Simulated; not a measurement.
**SiPH5 (singlet): correlated methods under varied settings at a displaced geometry (v1)**

Aim: run SiPH5 (singlet) at one geometry under a spread of methods and options, and see what each costs and gives.

Method: the settings change from run to run; program: unnamed code, Gaussian basis.

11 further runs of the same task are left out: 5 that didn't finish, 6 set aside as unsound or not needed. Runs told in other sessions of the task aren't counted.

## (1) The geometry

The geometry is a PBE0/def2-TZVP stationary point (not a proven minimum) with its atoms shifted at random (size 0.040 Å).

7 atoms, charge 0, spin multiplicity 1.

Atoms are counted from 1 here; the program's logs count them from 0.

Bond lengths: Si1–P2 2.267 Å, Si1–H3 1.457 Å, Si1–H4 1.436 Å, Si1–H5 1.555 Å, P2–H6 1.447 Å, P2–H7 1.462 Å. Angles: P2–Si1–H3 105.8°, P2–Si1–H4 108.2°, P2–Si1–H5 110.0°, H3–Si1–H4 109.1°, H3–Si1–H5 113.8°, H4–Si1–H5 109.8°, Si1–P2–H6 95.0°, Si1–P2–H7 94.2°, H6–P2–H7 94.3°.

Coordinates:

```mol
H5PSi
  3D, bonds by distance, orders not assigned

  7  6  0  0  0  0  0  0  0  0999 V2000
   -0.0321    0.0070    1.1487 Si  0  0
    0.0925   -0.0091   -1.1148 P   0  0
    0.7194   -1.1589    1.5954 H   0  0
    0.6166    1.1965    1.6252 H   0  0
   -1.5206    0.0035    1.5994 H   0  0
   -0.9038   -1.0440   -1.2893 H   0  0
   -0.8581    1.0885   -1.2817 H   0  0
  1  2  8  0
  1  3  8  0
  1  4  8  0
  1  5  8  0
  2  6  8  0
  2  7  8  0
M  END
```

## (2) MP2 on UHF/cc-pVDZ

in.yaml

```yaml
crystal:
  periodic: [false, false, false]
  atoms:
    - {symbol: Si, position_ang: [-0.032125, 0.007005, 1.148690]}
    - {symbol: P, position_ang: [0.092470, -0.009137, -1.114763]}
    - {symbol: H, position_ang: [0.719419, -1.158942, 1.595406]}
    - {symbol: H, position_ang: [0.616643, 1.196474, 1.625209]}
    - {symbol: H, position_ang: [-1.520637, 0.003538, 1.599419]}
    - {symbol: H, position_ang: [-0.903814, -1.044037, -1.289252]}
    - {symbol: H, position_ang: [-0.858058, 1.088546, -1.281743]}
basis:
  gaussian: {orbitals: cc-pVDZ}
magnetization: {spin_polarized: true, initial_magnetization: 0}
correlation: {method: mp2, electrons: outside_noble_gas}
```

The run is started by

```bash
> dft run in.yaml --threads 1 --pin off --events-out ev --progress --plain --max-ram 2393MiB
```

The program printed:

```text
Functional definition: HF
  name "HF"
  cite "Fock, Z. Phys. 61, 126 (1930) doi:10.1007/BF01340294"
  parent pbe
  exchange = exact_x
  correlation = 0
590 factors; integrals over basis functions are off by at most 1.3e-3 eV
mean field evaluation 1: about -17212.1397 eV, gradient 8.6e0 eV
mean field evaluation 2: about -17212.1685 eV, gradient 8.6e0 eV
mean field evaluation 4: about -17213.0612 eV, gradient 6.4e-1 eV
mean field evaluation 8: about -17213.0666 eV, gradient 6.6e-4 eV
mean field -17213.06657592 eV, -632.5685292295 hartree, gradient 3.9e-6 eV, S^2 0.000000; 0 other end points of the search recorded, 0 dependent functions left out
10 core orbitals not correlated: weight in the atoms' cores, before any rotation towards them, 1.000 or more for the frozen orbitals, at most 0.000 for the correlated occupied ones
reference -17213.06657592 eV, -632.5685292295 hartree; 7, 7 occupied and 44, 44 virtual orbitals, 590 factors
second order -6.34901434 eV of doubles, -0.00000000 eV of singles
Total energy: -17219.41559026 eV, -632.8018512028 hartree
```

Run time: 0.39 s. Hardware: 1 thread of Intel Xeon 6975P-C, shared host.

From the report: ⟨S²⟩ of the determinant 0.000 (pure singlet: 0.00).

## (3) CCSD on UHF/cc-pVDZ

in.yaml: that of step 2 with these lines changed.

```diff
@@ -11,4 +11,4 @@
 basis:
-  gaussian: {orbitals: cc-pVDZ}
+  gaussian: {orbitals: cc-pVDZ, point_charges: [{charge: 1.00, position_ang: [5.340, 0.902, 0.262]}]}
 magnetization: {spin_polarized: true, initial_magnetization: 0}
-correlation: {method: mp2, electrons: outside_noble_gas}
+correlation: {method: ccsd, electrons: outside_noble_gas}
```

Launched as before.

The program printed, cut to the lines that bear on the results:

```text
Functional definition: HF
  name "HF"
  cite "Fock, Z. Phys. 61, 126 (1930) doi:10.1007/BF01340294"
  parent pbe
[...]
590 factors; integrals over basis functions are off by at most 1.3e-3 eV
[...]
mean field -17213.14616389 eV, -632.5714540335 hartree, gradient 4.0e-6 eV, S^2 0.000000; 0 other end points of the search recorded, 0 dependent functions left out
10 core orbitals not correlated: weight in the atoms' cores, before any rotation towards them, 1.000 or more for the frozen orbitals, at most 0.000 for the correlated occupied ones
reference -17213.14616389 eV, -632.5714540335 hartree; 7, 7 occupied and 44, 44 virtual orbitals, 590 factors
second order -6.35424501 eV of doubles, -0.00000000 eV of singles
cycle   1  -7.30101297 eV  change   -9.5e-1 eV  update   7.3e-2
[...]
cycle   9  -7.65015354 eV  change    2.0e-6 eV  update   5.8e-6
Total energy: -17220.79631743 eV, -632.8525919907 hartree
```

Run time: 1.1 s. Hardware: 1 thread of Intel Xeon 6975P-C, shared host.

From the report: ⟨S²⟩ of the determinant 0.000 (pure singlet: 0.00); correlation -7.6502 eV; T1 0.012; largest double amplitude 0.05.

## (4) CCSD on UHF/cc-pVDZ

in.yaml: that of step 3 with these lines changed.

```diff
@@ -11,4 +11,4 @@
 basis:
-  gaussian: {orbitals: cc-pVDZ, point_charges: [{charge: 1.00, position_ang: [5.340, 0.902, 0.262]}]}
+  gaussian: {orbitals: cc-pVDZ}
 magnetization: {spin_polarized: true, initial_magnetization: 0}
-correlation: {method: ccsd, electrons: outside_noble_gas}
+correlation: {method: ccsd, electrons: valence}
```

Launched as before.

The program printed, cut to the lines that bear on the results:

```text
Functional definition: HF
  name "HF"
  cite "Fock, Z. Phys. 61, 126 (1930) doi:10.1007/BF01340294"
  parent pbe
[...]
590 factors; integrals over basis functions are off by at most 1.3e-3 eV
[...]
mean field -17213.06657592 eV, -632.5685292295 hartree, gradient 3.9e-6 eV, S^2 0.000000; 0 other end points of the search recorded, 0 dependent functions left out
10 core orbitals not correlated: weight in the atoms' cores, before any rotation towards them, 1.000 or more for the frozen orbitals, at most 0.000 for the correlated occupied ones
reference -17213.06657592 eV, -632.5685292295 hartree; 7, 7 occupied and 44, 44 virtual orbitals, 590 factors
second order -6.34901434 eV of doubles, -0.00000000 eV of singles
cycle   1  -7.30005840 eV  change   -9.5e-1 eV  update   7.3e-2
[...]
cycle   9  -7.65024815 eV  change    2.3e-6 eV  update   6.0e-6
Total energy: -17220.71682407 eV, -632.8496706633 hartree
```

Run time: 1.3 s. Hardware: 1 thread of Intel Xeon 6975P-C, shared host.

From the report: ⟨S²⟩ of the determinant 0.000 (pure singlet: 0.00); correlation -7.6502 eV; T1 0.012; largest double amplitude 0.05.

## (5) CASSCF(2,4)/6-31G

in.yaml: that of step 4 with these lines changed.

```diff
@@ -11,4 +11,3 @@
 basis:
-  gaussian: {orbitals: cc-pVDZ}
-magnetization: {spin_polarized: true, initial_magnetization: 0}
-correlation: {method: ccsd, electrons: valence}
+  gaussian: {orbitals: 6-31G}
+correlation: {active_space: {window: {electrons: 2, orbitals: 4}}}
```

Launched as before.

The program printed:

```text
Functional definition: HF
  name "HF"
  cite "Fock, Z. Phys. 61, 126 (1930) doi:10.1007/BF01340294"
  parent pbe
  exchange = exact_x
  correlation = 0
440 factors; integrals over basis functions are off by at most 2.5e-4 eV
mean field evaluation 1: about -17208.8246 eV, gradient 1.1e1 eV
mean field evaluation 2: about -17208.8295 eV, gradient 1.1e1 eV
mean field evaluation 4: about -17209.4517 eV, gradient 7.0e-1 eV
mean field evaluation 8: about -17209.4552 eV, gradient 8.3e-7 eV
mean field -17209.45523976 eV, -632.4358150734 hartree, gradient 1.0e-6 eV, S^2 0.000000; 0 other end points of the search recorded, 0 dependent functions left out
reference -17209.45523976 eV, -632.4358150734 hartree; 17, 17 occupied and 19, 19 virtual orbitals, 440 factors
state -17210.00065376 eV, -632.4558586681 hartree
Total energy: -17210.00065376 eV, -632.4558586681 hartree
```

Wall time 1.1 s (1 thread of Intel Xeon 6975P-C, shared host).

From the report: 16 determinants; active occupations 1.97, 0.03, 0.00, 0.00.

## (6) CCSD on RHF/STO-3G

in.yaml: that of step 5 with these lines changed.

```diff
@@ -11,3 +11,6 @@
 basis:
-  gaussian: {orbitals: 6-31G}
-correlation: {active_space: {window: {electrons: 2, orbitals: 4}}}
+  gaussian: {orbitals: STO-3G, fitting: {mean_field: def2-universal-jkfit}}
+magnetization: {spin_polarized: false}
+correlation: {method: ccsd, electrons: all}
+scf: {lower_state_search: light}
+output: {forces: true}
```

The command is unchanged.

The program printed, cut to the lines that bear on the results:

```text
Functional definition: HF
  name "HF"
  cite "Fock, Z. Phys. 61, 126 (1930) doi:10.1007/BF01340294"
  parent pbe
[...]
346 factors; integrals over basis functions are off by at most 8.1e-3 eV
[...]
mean field -17018.28542185 eV, -625.4104538448 hartree, gradient 1.0e-6 eV, S^2 0.000000; 0 other end points of the search recorded, 0 dependent functions left out
reference -17018.28542185 eV, -625.4104538448 hartree; 17, 17 occupied and 6, 6 virtual orbitals, 346 factors
second order -2.34381976 eV of doubles, -0.00000000 eV of singles
cycle   1  -2.98997281 eV  change   -6.5e-1 eV  update   6.9e-2
[...]
cycle   8  -3.35572712 eV  change   -1.1e-5 eV  update   5.0e-6
[...]
Total energy: -17021.64114897 eV, -625.5337745418 hartree
Atom 0 at    -0.032125     0.007005     1.148690 Å, force    -1.940473    -0.372923    -0.823556 eV/Å
Atom 1 at     0.092470    -0.009137    -1.114763 Å, force    -1.031435     0.374795     0.313448 eV/Å
Atom 2 at     0.719419    -1.158942     1.595406 Å, force    -0.338068     0.164349     0.266163 eV/Å
Atom 3 at     0.616643     1.196474     1.625209 Å, force     0.078537     0.237650     0.264833 eV/Å
Atom 4 at    -1.520637     0.003538     1.599419 Å, force     2.182974    -0.124549    -0.353150 eV/Å
Atom 5 at    -0.903814    -1.044037    -1.289252 Å, force     0.433515     0.751095     0.189803 eV/Å
Atom 6 at    -0.858058     1.088546    -1.281743 Å, force     0.614950    -1.030418     0.142459 eV/Å
Dipole moment:    -0.100044    -0.006798     0.087831 e Å
```

Run time: 0.27 s. Hardware: 1 thread of Intel Xeon 6975P-C, shared host.

From the report: correlation -3.3557 eV; T1 0.004; largest double amplitude 0.07.

## (7) MRCISD+Q(relaxed)(8,7)/STO-3G

in.yaml: that of step 6 with these lines changed.

```diff
@@ -11,6 +11,3 @@
 basis:
-  gaussian: {orbitals: STO-3G, fitting: {mean_field: def2-universal-jkfit}}
-magnetization: {spin_polarized: false}
-correlation: {method: ccsd, electrons: all}
-scf: {lower_state_search: light}
-output: {forces: true}
+  gaussian: {orbitals: STO-3G}
+correlation: {method: fic_mrcisd_q_relaxed, electrons: all, active_space: {window: {electrons: 8, orbitals: 7}}}
```

Same command.

The program printed, cut to the lines that bear on the results:

```text
Functional definition: HF
  name "HF"
  cite "Fock, Z. Phys. 61, 126 (1930) doi:10.1007/BF01340294"
  parent pbe
[...]
257 factors; integrals over basis functions are off by at most 3.2e-5 eV
[...]
mean field -17018.27223901 eV, -625.4099693844 hartree, gradient 6.3e-6 eV, S^2 0.000000; 0 other end points of the search recorded, 0 dependent functions left out
reference -17018.27223901 eV, -625.4099693844 hartree; 17, 17 occupied and 6, 6 virtual orbitals, 257 factors
state -17019.95070909 eV, -625.4716520219 hartree
contracted CI cycle   1: correlation -0.00000000 eV, -0.0000000000 hartree, residual 9.50e0 eV
contracted CI cycle   2: correlation -1.56177210 eV, -0.0573940660 hartree, residual 2.73e0 eV
contracted CI cycle   3: correlation -1.64487101 eV, -0.0604478946 hartree, residual 6.10e-1 eV
contracted CI cycle   4: correlation -1.65040401 eV, -0.0606512287 hartree, residual 1.77e-1 eV
[...]
contracted CI cycle   5: correlation -1.77349254 eV, -0.0651746487 hartree, residual 7.47e-2 eV
contracted CI cycle   6: correlation -1.77358657 eV, -0.0651781042 hartree, residual 2.31e-2 eV
contracted CI cycle   7: correlation -1.77359391 eV, -0.0651783740 hartree, residual 1.01e-2 eV
contracted CI cycle   8: correlation -1.77359537 eV, -0.0651784277 hartree, residual 3.32e-3 eV
contracted CI cycle   9: correlation -1.77359554 eV, -0.0651784341 hartree, residual 1.09e-3 eV
state -17019.82600846 eV, -625.4670693585 hartree; corrected -17021.68072495 eV, -625.5352289325 hartree
state -17019.82600846 eV, -625.4670693585 hartree; corrected -17021.68072495 eV, -625.5352289325 hartree
the orbitals are reached from a further start. From the first start the search ends at -17019.95068773 eV, -625.4716512373 hartree
WARN: the results are in doubt because another end's mean lies 0.125 eV lower, and its corrected mean 0.006 eV higher
Total energy: -17021.68072495 eV, -625.5352289325 hartree
In doubt: another end's mean lies 0.125 eV lower, and its corrected mean 0.006 eV higher
```

Wall time 4.2 s (1 thread of Intel Xeon 6975P-C, shared host).

From the report: 1,225 determinants; active occupations 2.00, 1.97, 1.97, 1.96, 0.04, 0.03, 0.03. The program marks this result as in doubt; its last lines say why.

## (8) All runs side by side

Where basis and cores are those of an earlier RCCSDT(Q)/cc-pVDZ run (-17220.9572 eV), and the records show the same count of frozen orbitals and kind of state, the miss against it is given; a blank cell means that this couldn't be shown. † marks a result that the program doubts.

| level | correlated | functions | energy (eV) | from RCCSDT(Q) (meV) | time |
| --- | --- | --- | --- | --- | --- |
| MP2 on UHF/cc-pVDZ | outside noble gas | 61 | -17219.4156 | 1541.6 | 0.39 s |
| CCSD on UHF/cc-pVDZ (beside a point charge) | outside noble gas | 61 | -17220.7963 |  | 1.1 s |
| CCSD on UHF/cc-pVDZ | valence | 61 | -17220.7168 | 240.4 | 1.3 s |
| CASSCF(2,4)/6-31G |  | 36 | -17210.0007 |  | 1.1 s |
| CCSD on RHF/STO-3G | all | 23 | -17021.6411 |  | 0.27 s |
| MRCISD+Q(relaxed)(8,7)/STO-3G † | all | 23 | -17021.6807 |  | 4.2 s |

## (9) Outcome

| quantity | value |
| --- | --- |
| runs | 6 |
| quickest | CCSD on RHF/STO-3G, 0.27 s |
| slowest | MRCISD+Q(relaxed)(8,7)/STO-3G †, 4.2 s |

In words: Total energies in different bases, with other cores or another treatment of relativity can't be set against each other. MRCISD+Q(relaxed)(8,7)/STO-3G † took 16 times as long as CCSD on RHF/STO-3G; the jobs differ in more than the method. Among the correlated runs with a miss given, it spans +240 to +1542 meV.
